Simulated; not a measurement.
System: rock-salt CaTe. Method: HSE06 (PAW).

Run with plane-wave cutoff 460 eV, 8×8×8 k mesh, Fermi–Dirac smearing 0.01 eV, scalar-relativistic PAW data made under PBE.

Pressure at four volumes; x = ln(V/32.395 Å³). One pressure is withheld.

| V (Å³/atom) | x | P (GPa) |
|---|---|---|
| 30.776 | -0.0513 | 2.309 |
| 32.395 | 0.0000 | 0.056 |
| 33.205 | 0.0247 | -0.874 |
| 34.015 | 0.0488 | ? |

**Question.** Pass a parabola P(x) through the three rows shown, estimate the bulk modulus and its pressure derivative near zero pressure, and predict the withheld pressure.

**Answer.** Slopes between the rows: (0.056 − (2.309))/(0.0000 − (-0.0513)) = -43.92 and (-0.874 − (0.056))/(0.0247 − (0.0000)) = -37.65 GPa. Their difference over the span 0.0760 is c = 6.27/0.0760 = 82.5 GPa, so P(x) = 2.309 + (-43.92)(x − (-0.0513)) + 82.5 (x − (-0.0513))(x − (0.0000)). At the middle row B = −dP/dx = −[-43.92 + 82.5 × 0.0513] = 39.7 GPa, and B′ = dB/dP = 2c/B = 4.2. At x = 0.0488 the parabola gives -1.684 GPa; the run gives -1.693 GPa. The Birch–Murnaghan fit to the energies at all volumes has B0 = 39.4 GPa and B′ = 4.1.

Measured, for comparison: bulk modulus 41.8 GPa (temperature not stated, no zero-point or thermal correction; as tabulated in Roshan et al. (2021), arXiv:2110.13857). Computed less measured: bulk modulus -6 % (against room or unstated temperature, where such soft solids are markedly softer).

Spin–orbit coupling is not included.

The program is a code for electronic structure.
